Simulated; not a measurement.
### Question
BaF₂ (fluorite, Fm-3m) is relaxed with plane-wave PAW LDA. What lattice parameters of the conventional cell result?

### Answer
a = 6.045 Å.

### Question
Is it a metal or does it have a gap at this level?

### Answer
A gap of 6.76 eV, indirect.

Measured, for comparison: gap (eV) 10.50 [temperature not stated; as given in Andrés Aguado, Andrés Ayuela, José M. López et al., Journal of the Physical Society of Japan (1999), arXiv:cond-mat/9901145] against 6.76 (no spin–orbit coupling). The calculation is for a static lattice.

The LDA relaxation kept the symmetry of its start. Scalar-relativistic: spin–orbit coupling is off unless named, which matters more the heavier the elements.

Potentials: the later of the program's two PAW sets.
